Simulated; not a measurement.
# Rock-salt ScN

All values below come from B3LYP (VWN-RPA form) (PAW).

Run with plane-wave cutoff 460 eV, 10×10×10 k mesh, Fermi–Dirac smearing 0.01 eV, scalar-relativistic PAW data made under PBE.

Cell: relaxed at this level.

For rock-salt ScN, the volume per atom comes out as 11.56 Å³/atom and the bulk modulus B0 is 207 GPa. The equilibrium lattice constant a comes out as 4.522 Å. The band gap comes out as 1.39 eV (on the SCF k mesh) (indirect) and the smallest direct gap on the k points sampled is 2.42 eV. The direct gap at Γ comes out as 3.97 eV and the pressure derivative B′ of the bulk modulus is 4.1.

Measured, for comparison: band gap 0.9 ± 0.1 eV (temperature not stated, not corrected to a static lattice, indirect Γ-X, our sources range from 0.90 to 1.30; as tabulated in Qteish et al. (2006), arXiv:cond-mat/0611435); equilibrium volume per atom 11.40 Å³/atom (room temperature, not corrected to a static lattice; as tabulated in Ekuma et al. (2012), arXiv:1206.4277); lattice constant a 4.501 Å (room temperature, not corrected to a static lattice, our sources range from 4.500 to 4.520; as tabulated in Ekuma et al. (2012), arXiv:1206.4277). Computed (rounded) less measured: band gap not scored (sources differ), equilibrium volume per atom +1.4 %, lattice constant a +0.5 % (0.0 % to +0.5 % over the range).

Computed values are for the static lattice.
